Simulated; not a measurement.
We consider wurtzite BeO, described by RPBE (PAW).

Settings: plane-wave cutoff 520 eV, 18×18×8 k mesh (along the axes of the cell as run), Fermi–Dirac smearing 0.01 eV, scalar-relativistic PAW data made under PBE.

Shape and atoms are relaxed at each volume.

The direct gap at Γ against volume; x = 100 ln(V/7.184 Å³). One gap is withheld.

```tsv
V (Å³/atom)	x	gap (eV)
6.897	-4.08	?
7.040	-2.02	7.499
7.184	0.00	7.296
7.328	1.98	7.101
7.471	3.92	6.911
```

**Question.** Fit a straight line to the rows shown, give the volume deformation potential and predict the withheld gap.

**Answer.** Means of the 4 rows: x̄ = 0.970, ȳ = 7.2018 eV. Σ(x − x̄)(y − ȳ) = -1.9397 and Σ(x − x̄)² = 19.604, so the slope is -0.0989 eV per unit of x, and dE_g/d ln V = -9.9 eV. At x = -4.08: 7.2018 + (-0.0989) × (-4.08 − (0.970)) = 7.701 eV. The run gives 7.712 eV, 0.011 eV above the line, as the curve bends the same way over all rows.

Measured, for comparison: band gap 11.29 eV (zero-point renormalisation of 699 meV (computed, non-adiabatic AHC, without the lattice-expansion part) added back here; inputs from Miglio et al. (2020), arXiv:2011.12765). Computed (rounded) less measured: band gap -3.99 eV.

Note: the bulk modulus comes from volumes at which shape and atoms were relaxed.
